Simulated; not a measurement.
# BSiH2 (doublet): wB97M-V, HSE06 over a scan of the distance Si1–H4, cc-pVDZ, part 2 of 3

Gaussian basis; cc-pVDZ, all electrons in the functionals. Earlier steps stand in the parts before.

### Step 8. wB97M-V, 2.371 Å

Contents of in.yaml:

```yaml
crystal:
  periodic: [false, false, false]
  atoms:
    - {symbol: Si, position_ang: [-0.096354, -0.017238, 0.488497]}
    - {symbol: B, position_ang: [0.077120, -0.017239, -1.457647]}
    - {symbol: H, position_ang: [0.698421, -1.224076, 0.893915]}
    - {symbol: H, position_ang: [1.159227, 1.889317, 1.128970]}
basis:
  gaussian: {orbitals: cc-pVDZ}
magnetization: {spin_polarized: true, initial_magnetization: 1}
hamiltonian: {xc: {name: wB97M-V}}
output: {forces: true, orbitals: {seedname: orbitals}}
```

Started as:

```console
> dft run in.yaml --threads 1 --pin off --events-out ev --progress --plain --max-ram 2393MiB
```

The log of the run:

```text
Functional definition: wB97M-V
  name "wB97M-V"
  cite "Mardirossian & Head-Gordon, J. Chem. Phys. 144, 214110 (2016) doi:10.1063/1.4952647"
  cite "Becke, J. Chem. Phys. 107, 8554 (1997) doi:10.1063/1.475007"
  cite "Vydrov & Van Voorhis, J. Chem. Phys. 133, 244103 (2010) doi:10.1063/1.3521275"
  # Of w^i u^j: cxij and so on, Table III.
  parameter omega = 0.3/bohr
  parameter cx = 0.15
  parameter cx01 = 1.007
  parameter cx10 = 0.259
  parameter css00 = 0.443
  parameter css04 = -1.437
  parameter css10 = -4.535
  parameter css20 = -3.390
  parameter css43 = 4.278
  parameter cos00 = 1.000
  parameter cos10 = 1.358
  parameter cos20 = 2.924
  parameter cos21 = -8.812
  parameter cos60 = -1.390
  parameter cos61 = 9.142
  parameter b = 6.0
  parameter c = 0.01
  gx(w, u) = 1 - cx + cx01*u + cx10*w
  gss(w, u) = css00 + css04*u^4 + css10*w + css20*w^2 + css43*w^4*u^3
  gos(w, u) = cos00 + cos10*w + (cos20 + cos21*u)*w^2 + (cos60 + cos61*u)*w^6
  exchange = spin_sum(e_x_unif_sr(omega)*gx(b97_w, b97_u_x)) + cx*exact_x_sr(omega) + exact_x_lr(omega)
  correlation = spin_sum(e_c_pw_mod_same_spin*gss(b97_w, b97_u_same))
      + integral(e_c_pw_mod_opposite_spin*gos(b97_w_opposite, b97_u_opposite)) + vv10(b, c)
402 factors; integrals over basis functions are off by at most 1.1e-3 eV
149 factors; integrals over basis functions are off by at most 1.0e-5 eV
mean field evaluation 1: about -8577.1607 eV, gradient 5.6e0 eV
mean field evaluation 2: about -8577.4387 eV, gradient 4.5e0 eV
mean field evaluation 4: about -8577.6659 eV, gradient 4.2e-1 eV
mean field evaluation 8: about -8577.7051 eV, gradient 1.6e-1 eV
mean field evaluation 16: about -8577.6931 eV, gradient 7.6e-1 eV
mean field evaluation 32: about -8577.6404 eV, gradient 6.2e-1 eV
mean field -8577.73809837 eV, -315.2260609152 hartree, gradient 1.4e-5 eV, S^2 0.972642; 6 other end points of the search recorded, 0 dependent functions left out
the calculation of the forces begins
reference -8577.73813300 eV, -315.2260621881 hartree; 11, 10 occupied and 31, 32 virtual orbitals, 402 factors
Total energy: -8577.73813300 eV, -315.2260621881 hartree
Atom 0 at    -0.096354    -0.017238     0.488497 Å, force     0.683105     1.961985     1.003977 eV/Å
Atom 1 at     0.077120    -0.017239    -1.457647 Å, force     0.205555     0.076186    -0.198675 eV/Å
Atom 2 at     0.698421    -1.224076     0.893915 Å, force     0.260100    -0.090708    -0.033087 eV/Å
Atom 3 at     1.159227     1.889317     1.128970 Å, force    -1.148760    -1.947463    -0.772214 eV/Å
Dipole moment:    -0.113036    -0.170480    -0.045822 e Å
```

Wall time 11 s (1 thread of Arm Neoverse V1, shared host).

From the report: ⟨S²⟩ of the determinant 0.973 (pure doublet: 0.75).

From 1.501 Å: +207.3 kJ/mol.

### Step 9. wB97M-V, 2.834 Å

Contents of in.yaml:

```yaml
crystal:
  periodic: [false, false, false]
  atoms:
    - {symbol: Si, position_ang: [-0.102394, -0.026411, 0.485416]}
    - {symbol: B, position_ang: [0.071080, -0.026412, -1.460728]}
    - {symbol: H, position_ang: [0.692381, -1.233249, 0.890834]}
    - {symbol: H, position_ang: [1.398372, 2.252449, 1.250958]}
basis:
  gaussian: {orbitals: cc-pVDZ}
magnetization: {spin_polarized: true, initial_magnetization: 1}
hamiltonian: {xc: {name: wB97M-V}}
output: {orbitals: {seedname: orbitals}}
```

The command is unchanged.

The log of the run (excerpt; [...] marks lines left out):

```text
Functional definition: wB97M-V
  name "wB97M-V"
  cite "Mardirossian & Head-Gordon, J. Chem. Phys. 144, 214110 (2016) doi:10.1063/1.4952647"
  cite "Becke, J. Chem. Phys. 107, 8554 (1997) doi:10.1063/1.475007"
  cite "Vydrov & Van Voorhis, J. Chem. Phys. 133, 244103 (2010) doi:10.1063/1.3521275"
  # Of w^i u^j: cxij and so on, Table III.
[...]
  gx(w, u) = 1 - cx + cx01*u + cx10*w
[...]
403 factors; integrals over basis functions are off by at most 1.1e-3 eV
149 factors; integrals over basis functions are off by at most 2.2e-5 eV
[...]
mean field -8577.13408878 eV, -315.2038639725 hartree, gradient 2.9e-5 eV, S^2 1.582872; 8 other end points of the search recorded, 0 dependent functions left out
reference -8577.13412388 eV, -315.2038652623 hartree; 11, 10 occupied and 31, 32 virtual orbitals, 403 factors
Total energy: -8577.13412388 eV, -315.2038652623 hartree
```

Run time: 23 s. Hardware: 1 thread of Arm Neoverse V1, shared host.

From the report: ⟨S²⟩ of the determinant 1.583 (pure doublet: 0.75). The determinant is far from a pure spin state, so its energy mixes those of several spin states (harmless only where they are near-degenerate, as at dissociation).

From 1.501 Å: +265.5 kJ/mol.

### Step 10. wB97M-V, 3.279 Å

Contents of in.yaml:

```yaml
crystal:
  periodic: [false, false, false]
  atoms:
    - {symbol: Si, position_ang: [-0.108200, -0.035226, 0.482454]}
    - {symbol: B, position_ang: [0.065274, -0.035227, -1.463690]}
    - {symbol: H, position_ang: [0.686575, -1.242064, 0.887872]}
    - {symbol: H, position_ang: [1.628219, 2.601464, 1.368203]}
basis:
  gaussian: {orbitals: cc-pVDZ}
magnetization: {spin_polarized: true, initial_magnetization: 1}
hamiltonian: {xc: {name: wB97M-V}}
output: {forces: true, orbitals: {seedname: orbitals}}
```

Launched as before.

The log of the run:

```text
Functional definition: wB97M-V
  name "wB97M-V"
  cite "Mardirossian & Head-Gordon, J. Chem. Phys. 144, 214110 (2016) doi:10.1063/1.4952647"
  cite "Becke, J. Chem. Phys. 107, 8554 (1997) doi:10.1063/1.475007"
  cite "Vydrov & Van Voorhis, J. Chem. Phys. 133, 244103 (2010) doi:10.1063/1.3521275"
  # Of w^i u^j: cxij and so on, Table III.
  parameter omega = 0.3/bohr
  parameter cx = 0.15
  parameter cx01 = 1.007
  parameter cx10 = 0.259
  parameter css00 = 0.443
  parameter css04 = -1.437
  parameter css10 = -4.535
  parameter css20 = -3.390
  parameter css43 = 4.278
  parameter cos00 = 1.000
  parameter cos10 = 1.358
  parameter cos20 = 2.924
  parameter cos21 = -8.812
  parameter cos60 = -1.390
  parameter cos61 = 9.142
  parameter b = 6.0
  parameter c = 0.01
  gx(w, u) = 1 - cx + cx01*u + cx10*w
  gss(w, u) = css00 + css04*u^4 + css10*w + css20*w^2 + css43*w^4*u^3
  gos(w, u) = cos00 + cos10*w + (cos20 + cos21*u)*w^2 + (cos60 + cos61*u)*w^6
  exchange = spin_sum(e_x_unif_sr(omega)*gx(b97_w, b97_u_x)) + cx*exact_x_sr(omega) + exact_x_lr(omega)
  correlation = spin_sum(e_c_pw_mod_same_spin*gss(b97_w, b97_u_same))
      + integral(e_c_pw_mod_opposite_spin*gos(b97_w_opposite, b97_u_opposite)) + vv10(b, c)
405 factors; integrals over basis functions are off by at most 1.0e-3 eV
149 factors; integrals over basis functions are off by at most 4.2e-5 eV
mean field evaluation 1: about -8572.7779 eV, gradient 1.2e1 eV
mean field evaluation 2: about -8566.8465 eV, gradient 2.6e1 eV
mean field evaluation 4: about -8575.3723 eV, gradient 2.0e0 eV
mean field evaluation 8: about -8575.5109 eV, gradient 7.3e-1 eV
mean field evaluation 16: about -8576.7066 eV, gradient 1.3e-2 eV
mean field evaluation 32: about -8576.9428 eV, gradient 6.8e-1 eV
mean field evaluation 64: about -8576.8623 eV, gradient 7.3e-1 eV
mean field evaluation 96: about -8576.8285 eV, gradient 1.5e0 eV
mean field -8576.99458138 eV, -315.1987371699 hartree, gradient 6.1e-6 eV, S^2 1.710165; 8 other end points of the search recorded, 0 dependent functions left out
the calculation of the forces begins
reference -8576.99461745 eV, -315.1987384956 hartree; 11, 10 occupied and 31, 32 virtual orbitals, 405 factors
Total energy: -8576.99461745 eV, -315.1987384956 hartree
Atom 0 at    -0.108200    -0.035226     0.482454 Å, force    -0.371623     0.609767     0.098947 eV/Å
Atom 1 at     0.065274    -0.035227    -1.463690 Å, force     0.149731    -0.170331     0.158111 eV/Å
Atom 2 at     0.686575    -1.242064     0.887872 Å, force     0.280723    -0.317196    -0.200962 eV/Å
Atom 3 at     1.628219     2.601464     1.368203 Å, force    -0.058831    -0.122239    -0.056097 eV/Å
Dipole moment:     0.022676    -0.048440     0.058209 e Å
```

Run time: 37 s. Hardware: 1 thread of Arm Neoverse V1, shared host.

From the report: ⟨S²⟩ of the determinant 1.710 (pure doublet: 0.75). The determinant is far from a pure spin state, so its energy mixes those of several spin states (harmless only where they are near-degenerate, as at dissociation).

From 1.501 Å: +279.0 kJ/mol.

### Step 11. wB97M-V, 4.112 Å

Contents of in.yaml:

```yaml
crystal:
  periodic: [false, false, false]
  atoms:
    - {symbol: Si, position_ang: [-0.119068, -0.051729, 0.476910]}
    - {symbol: B, position_ang: [0.054406, -0.051730, -1.469234]}
    - {symbol: H, position_ang: [0.675707, -1.258567, 0.882328]}
    - {symbol: H, position_ang: [2.058473, 3.254789, 1.587676]}
basis:
  gaussian: {orbitals: cc-pVDZ}
magnetization: {spin_polarized: true, initial_magnetization: 1}
hamiltonian: {xc: {name: wB97M-V}}
output: {orbitals: {seedname: orbitals}}
```

Same command.

The log of the run (excerpt; [...] marks lines left out):

```text
Functional definition: wB97M-V
  name "wB97M-V"
  cite "Mardirossian & Head-Gordon, J. Chem. Phys. 144, 214110 (2016) doi:10.1063/1.4952647"
  cite "Becke, J. Chem. Phys. 107, 8554 (1997) doi:10.1063/1.475007"
  cite "Vydrov & Van Voorhis, J. Chem. Phys. 133, 244103 (2010) doi:10.1063/1.3521275"
  # Of w^i u^j: cxij and so on, Table III.
[...]
  gx(w, u) = 1 - cx + cx01*u + cx10*w
[...]
405 factors; integrals over basis functions are off by at most 1.0e-3 eV
149 factors; integrals over basis functions are off by at most 9.1e-5 eV
[...]
mean field -8576.95304564 eV, -315.1972107597 hartree, gradient 6.0e-5 eV, S^2 1.750134; 8 other end points of the search recorded, 0 dependent functions left out
reference -8576.95308384 eV, -315.1972121636 hartree; 11, 10 occupied and 31, 32 virtual orbitals, 405 factors
Total energy: -8576.95308384 eV, -315.1972121636 hartree
```

It took 32 s on 1 thread of Arm Neoverse V1, shared host.

From the report: ⟨S²⟩ of the determinant 1.750 (pure doublet: 0.75). The determinant is far from a pure spin state, so its energy mixes those of several spin states (harmless only where they are near-degenerate, as at dissociation).

From 1.501 Å: +283.0 kJ/mol.

### Step 12. wB97M-V, 5.184 Å

Contents of in.yaml:

```yaml
crystal:
  periodic: [false, false, false]
  atoms:
    - {symbol: Si, position_ang: [-0.133054, -0.072966, 0.469776]}
    - {symbol: B, position_ang: [0.040420, -0.072967, -1.476368]}
    - {symbol: H, position_ang: [0.661721, -1.279804, 0.875194]}
    - {symbol: H, position_ang: [2.612173, 4.095563, 1.870119]}
basis:
  gaussian: {orbitals: cc-pVDZ}
magnetization: {spin_polarized: true, initial_magnetization: 1}
hamiltonian: {xc: {name: wB97M-V}}
output: {orbitals: {seedname: orbitals}}
```

The command is unchanged.

The log of the run (excerpt; [...] marks lines left out):

```text
Functional definition: wB97M-V
  name "wB97M-V"
  cite "Mardirossian & Head-Gordon, J. Chem. Phys. 144, 214110 (2016) doi:10.1063/1.4952647"
  cite "Becke, J. Chem. Phys. 107, 8554 (1997) doi:10.1063/1.475007"
  cite "Vydrov & Van Voorhis, J. Chem. Phys. 133, 244103 (2010) doi:10.1063/1.3521275"
  # Of w^i u^j: cxij and so on, Table III.
[...]
  gx(w, u) = 1 - cx + cx01*u + cx10*w
[...]
404 factors; integrals over basis functions are off by at most 1.0e-3 eV
149 factors; integrals over basis functions are off by at most 1.2e-4 eV
[...]
mean field -8576.94659823 eV, -315.1969738217 hartree, gradient 2.8e-5 eV, S^2 1.753646; 8 other end points of the search recorded, 0 dependent functions left out
reference -8576.94664140 eV, -315.1969754082 hartree; 11, 10 occupied and 31, 32 virtual orbitals, 404 factors
Total energy: -8576.94664140 eV, -315.1969754082 hartree
```

Run time: 22 s. Hardware: 1 thread of Arm Neoverse V1, shared host.

From the report: ⟨S²⟩ of the determinant 1.754 (pure doublet: 0.75). The determinant is far from a pure spin state, so its energy mixes those of several spin states (harmless only where they are near-degenerate, as at dissociation).

From 1.501 Å: +283.6 kJ/mol.

### Step 13. HSE06, 1.210 Å

Contents of in.yaml:

```yaml
crystal:
  periodic: [false, false, false]
  atoms:
    - {symbol: Si, position_ang: [-0.081207, 0.005762, 0.496223]}
    - {symbol: B, position_ang: [0.092267, 0.005761, -1.449921]}
    - {symbol: H, position_ang: [0.713568, -1.201076, 0.901641]}
    - {symbol: H, position_ang: [0.559558, 0.978740, 0.823078]}
basis:
  gaussian: {orbitals: cc-pVDZ}
magnetization: {spin_polarized: true, initial_magnetization: 1}
hamiltonian: {xc: {name: HSE06}}
```

Launched as before.

The log of the run (excerpt; [...] marks lines left out):

```text
Functional definition: HSE06
  name "HSE06"
  cite "Heyd, Scuseria & Ernzerhof, J. Chem. Phys. 118, 8207 (2003) doi:10.1063/1.1564060"
  cite "Krukau, Vydrov, Izmaylov & Scuseria, J. Chem. Phys. 125, 224106 (2006) doi:10.1063/1.2404663"
  cite "Heyd & Scuseria, J. Chem. Phys. 120, 7274 (2004) doi:10.1063/1.1668634"
  cite "Ernzerhof & Perdew, J. Chem. Phys. 109, 3313 (1998) doi:10.1063/1.476928"
[...]
402 factors; integrals over basis functions are off by at most 9.6e-4 eV
51 factors; integrals over basis functions are off by at most 9.7e-7 eV
[...]
mean field -8575.31862656 eV, -315.1371469664 hartree, gradient 2.0e-5 eV, S^2 0.794091; 4 other end points of the search recorded, 0 dependent functions left out
reference -8575.31865593 eV, -315.1371480458 hartree; 11, 10 occupied and 31, 32 virtual orbitals, 402 factors
Total energy: -8575.31865593 eV, -315.1371480458 hartree
```

Wall time 3 s (1 thread of Arm Neoverse V1, shared host).

From the report: ⟨S²⟩ of the determinant 0.794 (pure doublet: 0.75).

### Step 14. HSE06, 1.350 Å

Contents of in.yaml:

```yaml
crystal:
  periodic: [false, false, false]
  atoms:
    - {symbol: Si, position_ang: [-0.083033, 0.002988, 0.495292]}
    - {symbol: B, position_ang: [0.090441, 0.002987, -1.450852]}
    - {symbol: H, position_ang: [0.711742, -1.203850, 0.900710]}
    - {symbol: H, position_ang: [0.631869, 1.088543, 0.859964]}
basis:
  gaussian: {orbitals: cc-pVDZ}
magnetization: {spin_polarized: true, initial_magnetization: 1}
hamiltonian: {xc: {name: HSE06}}
```

Launched as before.

The log of the run (excerpt; [...] marks lines left out):

```text
Functional definition: HSE06
  name "HSE06"
  cite "Heyd, Scuseria & Ernzerhof, J. Chem. Phys. 118, 8207 (2003) doi:10.1063/1.1564060"
  cite "Krukau, Vydrov, Izmaylov & Scuseria, J. Chem. Phys. 125, 224106 (2006) doi:10.1063/1.2404663"
  cite "Heyd & Scuseria, J. Chem. Phys. 120, 7274 (2004) doi:10.1063/1.1668634"
  cite "Ernzerhof & Perdew, J. Chem. Phys. 109, 3313 (1998) doi:10.1063/1.476928"
[...]
402 factors; integrals over basis functions are off by at most 1.0e-3 eV
51 factors; integrals over basis functions are off by at most 9.8e-7 eV
[...]
mean field -8576.23762464 eV, -315.1709195230 hartree, gradient 3.1e-5 eV, S^2 0.794681; 4 other end points of the search recorded, 0 dependent functions left out
reference -8576.23765431 eV, -315.1709206132 hartree; 11, 10 occupied and 31, 32 virtual orbitals, 402 factors
Total energy: -8576.23765431 eV, -315.1709206132 hartree
```

It took 2.8 s on 1 thread of Arm Neoverse V1, shared host.

From the report: ⟨S²⟩ of the determinant 0.795 (pure doublet: 0.75).

### Step 15. HSE06, 1.501 Å

Contents of in.yaml:

```yaml
crystal:
  periodic: [false, false, false]
  atoms:
    - {symbol: Si, position_ang: [-0.085001, 0.000000, 0.494288]}
    - {symbol: B, position_ang: [0.088473, -0.000001, -1.451856]}
    - {symbol: H, position_ang: [0.709774, -1.206838, 0.899706]}
    - {symbol: H, position_ang: [0.709775, 1.206839, 0.899704]}
basis:
  gaussian: {orbitals: cc-pVDZ}
magnetization: {spin_polarized: true, initial_magnetization: 1}
hamiltonian: {xc: {name: HSE06}}
```

The command is unchanged.

The log of the run (excerpt; [...] marks lines left out):

```text
Functional definition: HSE06
  name "HSE06"
  cite "Heyd, Scuseria & Ernzerhof, J. Chem. Phys. 118, 8207 (2003) doi:10.1063/1.1564060"
  cite "Krukau, Vydrov, Izmaylov & Scuseria, J. Chem. Phys. 125, 224106 (2006) doi:10.1063/1.2404663"
  cite "Heyd & Scuseria, J. Chem. Phys. 120, 7274 (2004) doi:10.1063/1.1668634"
  cite "Ernzerhof & Perdew, J. Chem. Phys. 109, 3313 (1998) doi:10.1063/1.476928"
[...]
402 factors; integrals over basis functions are off by at most 9.7e-4 eV
51 factors; integrals over basis functions are off by at most 1.0e-6 eV
[...]
mean field -8576.51515112 eV, -315.1811184330 hartree, gradient 3.3e-5 eV, S^2 0.795066; 3 other end points of the search recorded, 0 dependent functions left out
reference -8576.51518118 eV, -315.1811195376 hartree; 11, 10 occupied and 31, 32 virtual orbitals, 402 factors
Total energy: -8576.51518118 eV, -315.1811195376 hartree
```

Wall time 2.5 s (1 thread of Arm Neoverse V1, shared host).

From the report: ⟨S²⟩ of the determinant 0.795 (pure doublet: 0.75).

(Continued in part 3 of 3.)
